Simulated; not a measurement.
**AlNaH (doublet): PBE, r2SCAN, PBE0, B3LYP over a scan of the angle Na2–Al1–H3, cc-pVDZ**

Aim: run AlNaH (doublet) with these functionals over a scan of the angle Na2–Al1–H3, and hold them against the top wave-function level at the same points.

Method: cc-pVDZ, all electrons in the functionals; program: unnamed code, Gaussian basis.

The runs, in order: PBE, r2SCAN, PBE0, B3LYP, at 67.7°; 91.1°; 106.3°; 122.5°; 123.3°; 136.7°; 157.8°; 180.0°.

28 further runs of the same task are left out: 16 for a known fault of the program, 7 that didn't finish, 5 set aside as unsound or not needed. Runs told in other sessions of the task aren't counted.

## (1) The geometry

The geometry derives from a PBE0/def2-TZVP stationary point (not a proven minimum). One angle is set to the value named; bond lengths are kept.

3 atoms, charge 0, spin multiplicity 2.

Atoms are counted from 1 here; the program's logs count them from 0.

Bond lengths: Al1–H3 1.640 Å.

As a file:

```xyz
3

Al    0.00000   -0.09741    1.32084
Na    0.00000    0.06065   -1.65070
H     0.00000    1.22410    2.29268
```

No dispersion term is added. B3LYP takes the VWN-RPA correlation.

The geometry shown and the zero of energy belong to the point 123.3°. The yardstick, FCI, and other wave-function levels (R restricted, U unrestricted, valence and pair active spaces) come from earlier runs.

## (2) PBE, 67.7°

File in.yaml:

```yaml
crystal:
  periodic: [false, false, false]
  atoms:
    - {symbol: Al, position_ang: [0.000000, -0.719968, 1.147409]}
    - {symbol: Na, position_ang: [0.000000, 0.805421, -1.407620]}
    - {symbol: H, position_ang: [0.000000, 0.902234, 1.390943]}
basis:
  gaussian: {orbitals: cc-pVDZ}
magnetization: {spin_polarized: true, initial_magnetization: 1}
hamiltonian: {xc: {name: PBE}}
output: {orbitals: {seedname: orbitals}}
```

The run is started by

```sh
> dft run in.yaml --threads 1 --pin off --events-out ev --progress --plain --max-ram 2393MiB
```

The log of the run (excerpt; [...] marks lines left out):

```text
Functional definition: PBE
  name "PBE"
  cite "Perdew, Burke & Ernzerhof, Phys. Rev. Lett. 77, 3865 (1996) doi:10.1103/PhysRevLett.77.3865"
  parent pbe
[...]
391 factors; integrals over basis functions are off by at most 9.6e-4 eV
[...]
mean field -11020.79542271 eV, -405.0067616213 hartree, gradient 1.7e-5 eV, S^2 0.755133; 9 other end points of the search recorded, 0 dependent functions left out
reference -11020.79547043 eV, -405.0067633747 hartree; 13, 12 occupied and 28, 29 virtual orbitals, 391 factors
Total energy: -11020.79547043 eV, -405.0067633747 hartree
```

Wall time 5 s (1 thread of Arm Neoverse V1, shared host).

From the report: ⟨S²⟩ of the determinant 0.755 (pure doublet: 0.75).

## (3) PBE, 91.1°

File in.yaml:

```yaml
crystal:
  periodic: [false, false, false]
  atoms:
    - {symbol: Al, position_ang: [0.000000, -0.470376, 1.256561]}
    - {symbol: Na, position_ang: [0.000000, 0.505192, -1.554711]}
    - {symbol: H, position_ang: [0.000000, 1.068735, 1.823997]}
basis:
  gaussian: {orbitals: cc-pVDZ}
magnetization: {spin_polarized: true, initial_magnetization: 1}
hamiltonian: {xc: {name: PBE}}
output: {orbitals: {seedname: orbitals}}
```

Launched as before.

The log of the run (excerpt; [...] marks lines left out):

```text
Functional definition: PBE
  name "PBE"
  cite "Perdew, Burke & Ernzerhof, Phys. Rev. Lett. 77, 3865 (1996) doi:10.1103/PhysRevLett.77.3865"
  parent pbe
[...]
391 factors; integrals over basis functions are off by at most 9.8e-4 eV
[...]
mean field -11020.84034295 eV, -405.0084124094 hartree, gradient 4.0e-6 eV, S^2 0.758202; 7 other end points of the search recorded, 0 dependent functions left out
reference -11020.84039163 eV, -405.0084141984 hartree; 13, 12 occupied and 28, 29 virtual orbitals, 391 factors
Total energy: -11020.84039163 eV, -405.0084141984 hartree
```

Wall time 3.9 s (1 thread of Arm Neoverse V1, shared host).

From the report: ⟨S²⟩ of the determinant 0.758 (pure doublet: 0.75).

## (4) PBE, 106.3°

File in.yaml:

```yaml
crystal:
  periodic: [false, false, false]
  atoms:
    - {symbol: Al, position_ang: [0.000000, -0.297088, 1.299684]}
    - {symbol: Na, position_ang: [0.000000, 0.298101, -1.615918]}
    - {symbol: H, position_ang: [0.000000, 1.153456, 2.065693]}
basis:
  gaussian: {orbitals: cc-pVDZ}
magnetization: {spin_polarized: true, initial_magnetization: 1}
hamiltonian: {xc: {name: PBE}}
output: {orbitals: {seedname: orbitals}}
```

The command is unchanged.

The log of the run (excerpt; [...] marks lines left out):

```text
Functional definition: PBE
  name "PBE"
  cite "Perdew, Burke & Ernzerhof, Phys. Rev. Lett. 77, 3865 (1996) doi:10.1103/PhysRevLett.77.3865"
  parent pbe
[...]
391 factors; integrals over basis functions are off by at most 1.1e-3 eV
[...]
mean field -11020.90130899 eV, -405.0106528701 hartree, gradient 2.8e-5 eV, S^2 0.758061; 5 other end points of the search recorded, 0 dependent functions left out
reference -11020.90135780 eV, -405.0106546639 hartree; 13, 12 occupied and 28, 29 virtual orbitals, 391 factors
Total energy: -11020.90135780 eV, -405.0106546639 hartree
```

Run time: 3.2 s. Hardware: 1 thread of Arm Neoverse V1, shared host.

From the report: ⟨S²⟩ of the determinant 0.758 (pure doublet: 0.75).

## (5) PBE, 122.5°

File in.yaml:

```yaml
crystal:
  periodic: [false, false, false]
  atoms:
    - {symbol: Al, position_ang: [0.000000, -0.106729, 1.320496]}
    - {symbol: Na, position_ang: [0.000000, 0.071710, -1.649881]}
    - {symbol: H, position_ang: [0.000000, 1.221412, 2.283246]}
basis:
  gaussian: {orbitals: cc-pVDZ}
magnetization: {spin_polarized: true, initial_magnetization: 1}
hamiltonian: {xc: {name: PBE}}
output: {orbitals: {seedname: orbitals}}
```

The command is unchanged.

The log of the run (excerpt; [...] marks lines left out):

```text
Functional definition: PBE
  name "PBE"
  cite "Perdew, Burke & Ernzerhof, Phys. Rev. Lett. 77, 3865 (1996) doi:10.1103/PhysRevLett.77.3865"
  parent pbe
[...]
391 factors; integrals over basis functions are off by at most 1.1e-3 eV
[...]
mean field -11020.93256267 eV, -405.0118014216 hartree, gradient 1.3e-5 eV, S^2 0.757387; 6 other end points of the search recorded, 0 dependent functions left out
reference -11020.93261140 eV, -405.0118032125 hartree; 13, 12 occupied and 28, 29 virtual orbitals, 391 factors
Total energy: -11020.93261140 eV, -405.0118032125 hartree
```

Run time: 3.8 s. Hardware: 1 thread of Arm Neoverse V1, shared host.

From the report: ⟨S²⟩ of the determinant 0.757 (pure doublet: 0.75).

## (6) PBE, 123.3°

File in.yaml:

```yaml
crystal:
  periodic: [false, false, false]
  atoms:
    - {symbol: Al, position_ang: [0.000000, -0.097406, 1.320837]}
    - {symbol: Na, position_ang: [0.000000, 0.060650, -1.650695]}
    - {symbol: H, position_ang: [0.000000, 1.224099, 2.292676]}
basis:
  gaussian: {orbitals: cc-pVDZ}
magnetization: {spin_polarized: true, initial_magnetization: 1}
hamiltonian: {xc: {name: PBE}}
output: {orbitals: {seedname: orbitals}}
```

The command is unchanged.

The log of the run (excerpt; [...] marks lines left out):

```text
Functional definition: PBE
  name "PBE"
  cite "Perdew, Burke & Ernzerhof, Phys. Rev. Lett. 77, 3865 (1996) doi:10.1103/PhysRevLett.77.3865"
  parent pbe
[...]
391 factors; integrals over basis functions are off by at most 1.1e-3 eV
[...]
mean field -11020.93274365 eV, -405.0118080728 hartree, gradient 1.3e-5 eV, S^2 0.757349; 6 other end points of the search recorded, 0 dependent functions left out
reference -11020.93279238 eV, -405.0118098632 hartree; 13, 12 occupied and 28, 29 virtual orbitals, 391 factors
Total energy: -11020.93279238 eV, -405.0118098632 hartree
```

Wall time 3.9 s (1 thread of Arm Neoverse V1, shared host).

From the report: ⟨S²⟩ of the determinant 0.757 (pure doublet: 0.75).

## (7) PBE, 136.7°

File in.yaml:

```yaml
crystal:
  periodic: [false, false, false]
  atoms:
    - {symbol: Al, position_ang: [0.000000, -0.336296, 0.616709]}
    - {symbol: Na, position_ang: [0.000000, -0.526368, -2.352947]}
    - {symbol: H, position_ang: [0.000000, 0.862664, 1.736237]}
basis:
  gaussian: {orbitals: cc-pVDZ}
magnetization: {spin_polarized: true, initial_magnetization: 1}
hamiltonian: {xc: {name: PBE}}
output: {orbitals: {seedname: orbitals}}
```

Same command.

The log of the run (excerpt; [...] marks lines left out):

```text
Functional definition: PBE
  name "PBE"
  cite "Perdew, Burke & Ernzerhof, Phys. Rev. Lett. 77, 3865 (1996) doi:10.1103/PhysRevLett.77.3865"
  parent pbe
[...]
391 factors; integrals over basis functions are off by at most 1.2e-3 eV
[...]
mean field -11020.91496795 eV, -405.0111548279 hartree, gradient 1.6e-5 eV, S^2 0.756638; 6 other end points of the search recorded, 0 dependent functions left out
reference -11020.91501659 eV, -405.0111566152 hartree; 13, 12 occupied and 28, 29 virtual orbitals, 391 factors
Total energy: -11020.91501659 eV, -405.0111566152 hartree
```

It took 4.2 s on 1 thread of Arm Neoverse V1, shared host.

From the report: ⟨S²⟩ of the determinant 0.757 (pure doublet: 0.75).

From 123.3°: +0.4 kcal/mol.

## (8) PBE, 157.8°

File in.yaml:

```yaml
crystal:
  periodic: [false, false, false]
  atoms:
    - {symbol: Al, position_ang: [0.000000, -0.081043, 0.521510]}
    - {symbol: Na, position_ang: [0.000000, -0.811627, -2.363145]}
    - {symbol: H, position_ang: [0.000000, 0.892670, 1.841634]}
basis:
  gaussian: {orbitals: cc-pVDZ}
magnetization: {spin_polarized: true, initial_magnetization: 1}
hamiltonian: {xc: {name: PBE}}
output: {orbitals: {seedname: orbitals}}
```

Launched as before.

The log of the run (excerpt; [...] marks lines left out):

```text
Functional definition: PBE
  name "PBE"
  cite "Perdew, Burke & Ernzerhof, Phys. Rev. Lett. 77, 3865 (1996) doi:10.1103/PhysRevLett.77.3865"
  parent pbe
[...]
391 factors; integrals over basis functions are off by at most 1.1e-3 eV
[...]
mean field -11020.81015437 eV, -405.0073029997 hartree, gradient 5.1e-6 eV, S^2 0.755427; 9 other end points of the search recorded, 0 dependent functions left out
reference -11020.81020345 eV, -405.0073048034 hartree; 13, 12 occupied and 28, 29 virtual orbitals, 391 factors
Total energy: -11020.81020345 eV, -405.0073048034 hartree
```

It took 4.8 s on 1 thread of Arm Neoverse V1, shared host.

From the report: ⟨S²⟩ of the determinant 0.755 (pure doublet: 0.75).

From 123.3°: +2.8 kcal/mol.

## (9) PBE, 180.0°

File in.yaml:

```yaml
crystal:
  periodic: [false, false, false]
  atoms:
    - {symbol: Al, position_ang: [0.000000, 0.000000, -0.445118]}
    - {symbol: Na, position_ang: [0.000000, 0.000000, 2.530615]}
    - {symbol: H, position_ang: [0.000000, 0.000000, -2.085498]}
basis:
  gaussian: {orbitals: cc-pVDZ}
magnetization: {spin_polarized: true, initial_magnetization: 1}
hamiltonian: {xc: {name: PBE}}
output: {orbitals: {seedname: orbitals}}
```

Launched as before.

The log of the run (excerpt; [...] marks lines left out):

```text
Functional definition: PBE
  name "PBE"
  cite "Perdew, Burke & Ernzerhof, Phys. Rev. Lett. 77, 3865 (1996) doi:10.1103/PhysRevLett.77.3865"
  parent pbe
[...]
391 factors; integrals over basis functions are off by at most 9.8e-4 eV
[...]
mean field -11020.62419712 eV, -405.0004691967 hartree, gradient 7.5e-6 eV, S^2 0.754205; 11 other end points of the search recorded, 0 dependent functions left out
reference -11020.62424894 eV, -405.0004711012 hartree; 13, 12 occupied and 28, 29 virtual orbitals, 391 factors
Total energy: -11020.62424894 eV, -405.0004711012 hartree
```

Wall time 7 s (1 thread of Arm Neoverse V1, shared host).

From the report: ⟨S²⟩ of the determinant 0.754 (pure doublet: 0.75).

From 123.3°: +7.1 kcal/mol.

## (10) r2SCAN, 67.7°

File in.yaml:

```yaml
crystal:
  periodic: [false, false, false]
  atoms:
    - {symbol: Al, position_ang: [0.000000, -0.719968, 1.147409]}
    - {symbol: Na, position_ang: [0.000000, 0.805421, -1.407620]}
    - {symbol: H, position_ang: [0.000000, 0.902234, 1.390943]}
basis:
  gaussian: {orbitals: cc-pVDZ}
magnetization: {spin_polarized: true, initial_magnetization: 1}
hamiltonian: {xc: {name: r2SCAN}}
output: {forces: true}
```

The command is unchanged.

The log of the run:

```text
Functional definition: r2SCAN
  name "r2SCAN"
  cite "Furness, Kaplan, Ning, Perdew & Sun, J. Phys. Chem. Lett. 11, 8208 (2020) doi:10.1021/acs.jpclett.0c02405"
  cite "Furness, Kaplan, Ning, Perdew & Sun, J. Phys. Chem. Lett. 11, 9248 (2020) doi:10.1021/acs.jpclett.0c03077"
  parent r2scan
  parameter k0 = 0.174
  parameter k1 = 0.065
  parameter a1 = 4.9479
  exchange = r2scan_x(k0 = k0, k1 = k1, a1 = a1)
  correlation = r2scan_c
391 factors; integrals over basis functions are off by at most 9.6e-4 eV
mean field evaluation 1: about -11024.9761 eV, gradient 8.4e0 eV
mean field evaluation 2: about -11025.2027 eV, gradient 7.3e0 eV
mean field evaluation 4: about -11026.0484 eV, gradient 6.5e-1 eV
mean field evaluation 8: about -11026.0534 eV, gradient 1.9e-2 eV
mean field evaluation 16: about -11026.0535 eV, gradient 1.7e-4 eV
mean field evaluation 32: about -11025.1887 eV, gradient 1.1e-2 eV
mean field -11026.05346558 eV, -405.1999911326 hartree, gradient 1.4e-5 eV, S^2 0.764945; 8 other end points of the search recorded, 0 dependent functions left out
the calculation of the forces begins
reference -11026.05349744 eV, -405.1999923035 hartree; 13, 12 occupied and 28, 29 virtual orbitals, 391 factors
Total energy: -11026.05349744 eV, -405.1999923035 hartree
Atom 0 at     0.000000    -0.719968     1.147409 Å, force    -0.000000    -0.728877    -0.050291 eV/Å
Atom 1 at     0.000000     0.805421    -1.407620 Å, force     0.000000     0.034389     0.003278 eV/Å
Atom 2 at     0.000000     0.902234     1.390943 Å, force     0.000000     0.694488     0.047013 eV/Å
Dipole moment:    -0.000000     0.628484    -0.757584 e Å
```

Wall time 12 s (1 thread of Arm Neoverse V1, shared host).

From the report: ⟨S²⟩ of the determinant 0.765 (pure doublet: 0.75).

## (11) r2SCAN, 91.1°

File in.yaml:

```yaml
crystal:
  periodic: [false, false, false]
  atoms:
    - {symbol: Al, position_ang: [0.000000, -0.470376, 1.256561]}
    - {symbol: Na, position_ang: [0.000000, 0.505192, -1.554711]}
    - {symbol: H, position_ang: [0.000000, 1.068735, 1.823997]}
basis:
  gaussian: {orbitals: cc-pVDZ}
magnetization: {spin_polarized: true, initial_magnetization: 1}
hamiltonian: {xc: {name: r2SCAN}}
```

The command is unchanged.

The log of the run (excerpt; [...] marks lines left out):

```text
Functional definition: r2SCAN
  name "r2SCAN"
  cite "Furness, Kaplan, Ning, Perdew & Sun, J. Phys. Chem. Lett. 11, 8208 (2020) doi:10.1021/acs.jpclett.0c02405"
  cite "Furness, Kaplan, Ning, Perdew & Sun, J. Phys. Chem. Lett. 11, 9248 (2020) doi:10.1021/acs.jpclett.0c03077"
  parent r2scan
[...]
391 factors; integrals over basis functions are off by at most 9.8e-4 eV
[...]
mean field -11026.09203557 eV, -405.2014085536 hartree, gradient 2.5e-5 eV, S^2 0.771999; 6 other end points of the search recorded, 0 dependent functions left out
reference -11026.09206690 eV, -405.2014097050 hartree; 13, 12 occupied and 28, 29 virtual orbitals, 391 factors
Total energy: -11026.09206690 eV, -405.2014097050 hartree
```

Run time: 9 s. Hardware: 1 thread of Arm Neoverse V1, shared host.

From the report: ⟨S²⟩ of the determinant 0.772 (pure doublet: 0.75).

## (12) r2SCAN, 106.3°

File in.yaml:

```yaml
crystal:
  periodic: [false, false, false]
  atoms:
    - {symbol: Al, position_ang: [0.000000, -0.297088, 1.299684]}
    - {symbol: Na, position_ang: [0.000000, 0.298101, -1.615918]}
    - {symbol: H, position_ang: [0.000000, 1.153456, 2.065693]}
basis:
  gaussian: {orbitals: cc-pVDZ}
magnetization: {spin_polarized: true, initial_magnetization: 1}
hamiltonian: {xc: {name: r2SCAN}}
```

Launched as before.

The log of the run (excerpt; [...] marks lines left out):

```text
Functional definition: r2SCAN
  name "r2SCAN"
  cite "Furness, Kaplan, Ning, Perdew & Sun, J. Phys. Chem. Lett. 11, 8208 (2020) doi:10.1021/acs.jpclett.0c02405"
  cite "Furness, Kaplan, Ning, Perdew & Sun, J. Phys. Chem. Lett. 11, 9248 (2020) doi:10.1021/acs.jpclett.0c03077"
  parent r2scan
[...]
391 factors; integrals over basis functions are off by at most 1.1e-3 eV
[...]
mean field -11026.14761303 eV, -405.2034509878 hartree, gradient 2.9e-5 eV, S^2 0.771182; 5 other end points of the search recorded, 0 dependent functions left out
reference -11026.14764478 eV, -405.2034521543 hartree; 13, 12 occupied and 28, 29 virtual orbitals, 391 factors
Total energy: -11026.14764478 eV, -405.2034521543 hartree
```

Wall time 8 s (1 thread of Arm Neoverse V1, shared host).

From the report: ⟨S²⟩ of the determinant 0.771 (pure doublet: 0.75).

## (13) r2SCAN, 122.5°

File in.yaml:

```yaml
crystal:
  periodic: [false, false, false]
  atoms:
    - {symbol: Al, position_ang: [0.000000, -0.106729, 1.320496]}
    - {symbol: Na, position_ang: [0.000000, 0.071710, -1.649881]}
    - {symbol: H, position_ang: [0.000000, 1.221412, 2.283246]}
basis:
  gaussian: {orbitals: cc-pVDZ}
magnetization: {spin_polarized: true, initial_magnetization: 1}
hamiltonian: {xc: {name: r2SCAN}}
output: {forces: true}
```

The command is unchanged.

The log of the run:

```text
Functional definition: r2SCAN
  name "r2SCAN"
  cite "Furness, Kaplan, Ning, Perdew & Sun, J. Phys. Chem. Lett. 11, 8208 (2020) doi:10.1021/acs.jpclett.0c02405"
  cite "Furness, Kaplan, Ning, Perdew & Sun, J. Phys. Chem. Lett. 11, 9248 (2020) doi:10.1021/acs.jpclett.0c03077"
  parent r2scan
  parameter k0 = 0.174
  parameter k1 = 0.065
  parameter a1 = 4.9479
  exchange = r2scan_x(k0 = k0, k1 = k1, a1 = a1)
  correlation = r2scan_c
391 factors; integrals over basis functions are off by at most 1.1e-3 eV
mean field evaluation 1: about -11025.0546 eV, gradient 8.2e0 eV
mean field evaluation 2: about -11024.3740 eV, gradient 9.7e0 eV
mean field evaluation 4: about -11026.1665 eV, gradient 8.9e-1 eV
mean field evaluation 8: about -11026.1780 eV, gradient 2.0e-2 eV
mean field evaluation 16: about -11026.1780 eV, gradient 6.7e-5 eV
mean field evaluation 32: about -11025.8730 eV, gradient 8.1e-1 eV
mean field -11026.17802399 eV, -405.2045685696 hartree, gradient 8.0e-6 eV, S^2 0.768641; 5 other end points of the search recorded, 0 dependent functions left out
the calculation of the forces begins
reference -11026.17805704 eV, -405.2045697843 hartree; 13, 12 occupied and 28, 29 virtual orbitals, 391 factors
Total energy: -11026.17805704 eV, -405.2045697843 hartree
Atom 0 at     0.000000    -0.106729     1.320496 Å, force     0.000000    -0.072120    -0.048509 eV/Å
Atom 1 at     0.000000     0.071710    -1.649881 Å, force    -0.000000    -0.006813    -0.027664 eV/Å
Atom 2 at     0.000000     1.221412     2.283246 Å, force    -0.000000     0.078933     0.076172 eV/Å
Dipole moment:     0.000000    -0.127563    -1.006646 e Å
```

It took 10 s on 1 thread of Arm Neoverse V1, shared host.

From the report: ⟨S²⟩ of the determinant 0.769 (pure doublet: 0.75).

## (14) r2SCAN, 123.3°

File in.yaml:

```yaml
crystal:
  periodic: [false, false, false]
  atoms:
    - {symbol: Al, position_ang: [0.000000, -0.097406, 1.320837]}
    - {symbol: Na, position_ang: [0.000000, 0.060650, -1.650695]}
    - {symbol: H, position_ang: [0.000000, 1.224099, 2.292676]}
basis:
  gaussian: {orbitals: cc-pVDZ}
magnetization: {spin_polarized: true, initial_magnetization: 1}
hamiltonian: {xc: {name: r2SCAN}}
output: {forces: true}
```

Same command.

The log of the run:

```text
Functional definition: r2SCAN
  name "r2SCAN"
  cite "Furness, Kaplan, Ning, Perdew & Sun, J. Phys. Chem. Lett. 11, 8208 (2020) doi:10.1021/acs.jpclett.0c02405"
  cite "Furness, Kaplan, Ning, Perdew & Sun, J. Phys. Chem. Lett. 11, 9248 (2020) doi:10.1021/acs.jpclett.0c03077"
  parent r2scan
  parameter k0 = 0.174
  parameter k1 = 0.065
  parameter a1 = 4.9479
  exchange = r2scan_x(k0 = k0, k1 = k1, a1 = a1)
  correlation = r2scan_c
391 factors; integrals over basis functions are off by at most 1.1e-3 eV
mean field evaluation 1: about -11025.0546 eV, gradient 8.2e0 eV
mean field evaluation 2: about -11024.3671 eV, gradient 9.7e0 eV
mean field evaluation 4: about -11026.1669 eV, gradient 8.9e-1 eV
mean field evaluation 8: about -11026.1783 eV, gradient 2.0e-2 eV
mean field evaluation 16: about -11026.1783 eV, gradient 6.7e-5 eV
mean field evaluation 32: about -11025.6274 eV, gradient 4.2e-1 eV
mean field -11026.17830818 eV, -405.2045790134 hartree, gradient 7.7e-6 eV, S^2 0.768511; 5 other end points of the search recorded, 0 dependent functions left out
the calculation of the forces begins
reference -11026.17834130 eV, -405.2045802306 hartree; 13, 12 occupied and 28, 29 virtual orbitals, 391 factors
Total energy: -11026.17834130 eV, -405.2045802306 hartree
Atom 0 at     0.000000    -0.097406     1.320837 Å, force    -0.000000    -0.074486    -0.045306 eV/Å
Atom 1 at     0.000000     0.060650    -1.650695 Å, force     0.000000    -0.004141    -0.024795 eV/Å
Atom 2 at     0.000000     1.224099     2.292676 Å, force     0.000000     0.078627     0.070100 eV/Å
Dipole moment:    -0.000000    -0.137340    -1.006404 e Å
```

Wall time 10 s (1 thread of Arm Neoverse V1, shared host).

From the report: ⟨S²⟩ of the determinant 0.769 (pure doublet: 0.75).

## (15) r2SCAN, 136.7°

File in.yaml:

```yaml
crystal:
  periodic: [false, false, false]
  atoms:
    - {symbol: Al, position_ang: [0.000000, -0.336296, 0.616709]}
    - {symbol: Na, position_ang: [0.000000, -0.526368, -2.352947]}
    - {symbol: H, position_ang: [0.000000, 0.862664, 1.736237]}
basis:
  gaussian: {orbitals: cc-pVDZ}
magnetization: {spin_polarized: true, initial_magnetization: 1}
hamiltonian: {xc: {name: r2SCAN}}
```

Same command.

The log of the run (excerpt; [...] marks lines left out):

```text
Functional definition: r2SCAN
  name "r2SCAN"
  cite "Furness, Kaplan, Ning, Perdew & Sun, J. Phys. Chem. Lett. 11, 8208 (2020) doi:10.1021/acs.jpclett.0c02405"
  cite "Furness, Kaplan, Ning, Perdew & Sun, J. Phys. Chem. Lett. 11, 9248 (2020) doi:10.1021/acs.jpclett.0c03077"
  parent r2scan
[...]
391 factors; integrals over basis functions are off by at most 1.2e-3 eV
[...]
mean field -11026.16352897 eV, -405.2040358877 hartree, gradient 9.2e-6 eV, S^2 0.766265; 6 other end points of the search recorded, 0 dependent functions left out
reference -11026.16356314 eV, -405.2040371434 hartree; 13, 12 occupied and 28, 29 virtual orbitals, 391 factors
Total energy: -11026.16356314 eV, -405.2040371434 hartree
```

Wall time 11 s (1 thread of Arm Neoverse V1, shared host).

From the report: ⟨S²⟩ of the determinant 0.766 (pure doublet: 0.75).

From 123.3°: +0.3 kcal/mol.

(Continued in part 2 of 3.)
